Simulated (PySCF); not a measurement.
# HBS (hydrogen boron sulfide) at revPBE/def2-TZVPPD

What is the energy change on altering one bond length of HBS (hydrogen boron sulfide) at revPBE/def2-TZVPPD? The job is set up through a Python script.

The calculation is run with PySCF 2.14.0.

1 further run of the same task is left out (set aside as unsound or not needed).

**The experiment to reproduce.**

NIST CCCBDB quotes, for the gas: dipole moment 1.3 D.

How close the calculation comes is told below.

**1. Starting point**

HBS has 3 atoms, charge 0, and is taken as a singlet. As SMILES, `B=S`. Geometry: relaxed at PBE0-D4/def2-TZVP.

Bond lengths: B1–S2 1.598 Å, B1–H3 1.175 Å. Angles: S2–B1–H3 180.0°.

**2. The energy at revPBE/def2-TZVPPD**

run.py reads:

```python
from pyscf import gto, dft

system = gto.Mole()
system.atom = [
    ('B', (-0.038660, -0.014560, 0.134750)),
    ('S', (0.399170, 0.147640, -1.393290)),
    ('H', (-0.360510, -0.133080, 1.258530)),
]
system.basis = 'def2-tzvppd'
system.max_memory = 1860
system.spin = 0
system.verbose = 3
system.build()

mf = dft.RKS(system, xc='revpbe')
mf.conv_tol = 1e-10
mf.grids.level = 5
mf.kernel()
if not mf.converged:
    mf = mf.newton().run(mf.mo_coeff, mf.mo_occ)

e_tot = mf.e_tot
print(f'total energy: {e_tot:.8f} hartree')
```

Launch:

```
$ OMP_NUM_THREADS=1 python run.py
```

The log of the run:

```text
converged SCF energy = -423.59336118554
total energy: -423.59336119 hartree
```

Run time: 6.3 s. Hardware: 1 thread of Intel Xeon Platinum 8488C (Sapphire Rapids), shared host; peak memory 0.51 GiB.

**3. The distorted shape**

input.py reads:

```python
from pyscf import gto, dft

system = gto.M(
    atom='''
B      0.009618     0.003218    -0.033820
S      0.447448     0.165418    -1.561860
H     -0.360510    -0.133080     1.258530
''',
    verbose=4,
    basis='def2-tzvppd',
    charge=0,
    max_memory=1860,
)

ks = dft.RKS(system, xc='revpbe')
ks.conv_tol = 1e-10
ks.grids.level = 5
ks.kernel()
if not ks.converged:
    ks = ks.newton().run(ks.mo_coeff, ks.mo_occ)

energy = ks.e_tot
print(f'total energy: {energy:.8f} hartree')
```

Launch:

```
$ OMP_NUM_THREADS=1 python input.py
```

The log of the run:

```text
PySCF version 2.14.0

[INPUT] num. atoms = 3
[INPUT] num. electrons = 22
[INPUT] charge = 0
[INPUT] spin (= nelec alpha-beta = 2S) = 0
[INPUT] symmetry False subgroup None
[INPUT] Mole.unit = angstrom
[INPUT] Symbol           X                Y                Z      unit          X                Y                Z       unit  Magmom
[INPUT]  1 B      0.009618000000   0.003218000000  -0.033820000000 AA    0.018175385866   0.006081138669  -0.063910537533 Bohr   0.0
[INPUT]  2 S      0.447448000000   0.165418000000  -1.561860000000 AA    0.845554174984   0.312594716073  -2.951487644913 Bohr   0.0
[INPUT]  3 H     -0.360510000000  -0.133080000000   1.258530000000 AA   -0.681265165167  -0.251484752657   2.378277019549 Bohr   0.0

nuclear repulsion = 31.3248548249189
number of shells = 37
number of NR pGTOs = 143
number of NR cGTOs = 105
basis = def2-tzvppd
ecp = {}

******** <class 'pyscf.dft.rks.RKS'> ********
method = RKS
initial guess = minao
damping factor = 0
level_shift factor = 0
DIIS = <class 'pyscf.scf.diis.CDIIS'>
diis_start_cycle = 1
diis_space = 8
diis_damp = 0
SCF conv_tol = 1e-10
SCF conv_tol_grad = None
SCF max_cycles = 50
direct_scf = True
direct_scf_tol = 1e-13
XC library pyscf.dft.libxc version 7.0.0
    S. Lehtola, C. Steigemann, M. J.T. Oliveira, and M. A.L. Marques.,  SoftwareX 7, 1–5 (2018)
XC functionals = revpbe
    Y. Zhang and W. Yang.,  Phys. Rev. Lett. 80, 890 (1998)
    J. P. Perdew, K. Burke, and M. Ernzerhof.,  Phys. Rev. Lett. 77, 3865 (1996)
    J. P. Perdew, K. Burke, and M. Ernzerhof.,  Phys. Rev. Lett. 78, 1396 (1997)
radial grids:
    Treutler-Ahlrichs [JCP 102, 346 (1995); DOI:10.1063/1.469408] (M4) radial grids

becke partition: Becke, JCP 88, 2547 (1988); DOI:10.1063/1.454033
pruning grids: <function nwchem_prune>
grids dens level: 5
symmetrized grids: False
atomic radii adjust function: <function treutler_atomic_radii_adjust>
small_rho_cutoff = 0
Set gradient conv threshold to 1e-05
Initial guess from minao.
tot grids = 109752
init E= -423.624248615718
  HOMO = -0.322599268630927  LUMO = -0.103334034872556  gap/eV = 5.96651
cycle= 1 E= -423.561826265301  delta_E= 0.0624  |g|= 0.267  |ddm|= 1.45
  HOMO = -0.221293660778761  LUMO = -0.0543872648134798  gap/eV = 4.54175
cycle= 2 E= -423.539522350651  delta_E= 0.0223  |g|= 0.373  |ddm|= 0.594
  HOMO = -0.272820207359301  LUMO = -0.0717120336762611  gap/eV = 5.47243
cycle= 3 E= -423.572491808056  delta_E= -0.033  |g|= 0.182  |ddm|= 0.398
  HOMO = -0.273339572183087  LUMO = -0.0797950229032305  gap/eV = 5.26662
cycle= 4 E= -423.582163563228  delta_E= -0.00967  |g|= 0.052  |ddm|= 0.157
  HOMO = -0.272414192444873  LUMO = -0.0774994310947414  gap/eV = 5.30390
cycle= 5 E= -423.583068592915  delta_E= -0.000905  |g|= 0.00274  |ddm|= 0.0363
  HOMO = -0.272833078993267  LUMO = -0.0778934491448131  gap/eV = 5.30458
cycle= 6 E= -423.583071031456  delta_E= -2.44e-06  |g|= 0.0007  |ddm|= 0.00387
  HOMO = -0.272729114884639  LUMO = -0.0777883805278463  gap/eV = 5.30461
cycle= 7 E= -423.583071202302  delta_E= -1.71e-07  |g|= 9.05e-05  |ddm|= 0.000844
  HOMO = -0.272740693253964  LUMO = -0.0777936183984212  gap/eV = 5.30478
cycle= 8 E= -423.583071205199  delta_E= -2.9e-09  |g|= 5.01e-06  |ddm|= 7.87e-05
  HOMO = -0.272739785244122  LUMO = -0.0777929593890357  gap/eV = 5.30477
cycle= 9 E= -423.583071205209  delta_E= -9.21e-12  |g|= 1.39e-06  |ddm|= 7.83e-06
  HOMO = -0.272739740563492  LUMO = -0.077793176041187  gap/eV = 5.30477
Extra cycle  E= -423.583071205202  delta_E= 6.54e-12  |g|= 4.4e-06  |ddm|= 4.33e-06
converged SCF energy = -423.583071205202
total energy: -423.58307121 hartree
```

It took 6.3 s on 1 thread of Intel Xeon Platinum 8488C (Sapphire Rapids), shared host; peak memory 0.51 GiB.

**4. Outcome**

At revPBE/def2-TZVPPD:

| quantity | value |
| --- | --- |
| first shape: total energy | -423.59336 Eh |
| first shape: dipole moment | 1.25 D |
| first shape: HOMO energy | -7.38 eV |
| first shape: LUMO energy | -2.10 eV |
| first shape: HOMO–LUMO gap | 5.28 eV |
| distorted shape: total energy | -423.58307 Eh |
| distorted shape: dipole moment | 1.17 D |
| distorted shape: HOMO energy | -7.42 eV |
| distorted shape: LUMO energy | -2.12 eV |
| distorted shape: HOMO–LUMO gap | 5.30 eV |
| energy change with the B1–H3 bond stretched from 1.175 to 1.351 Å | 0.280 eV |

With the B1–H3 bond stretched from 1.175 to 1.351 Å the energy rises by 0.28 eV (6.5 kcal/mol). The first shape isn't relaxed at this level, so the change isn't measured from a minimum. The measured dipole moment is 1.30 D (NIST CCCBDB); the computed value is 0.05 D (4 %) too low. Mulliken charges (distorted shape) run from -0.24 on S2 to +0.19 on B1; in a basis this large or diffuse they mean little.
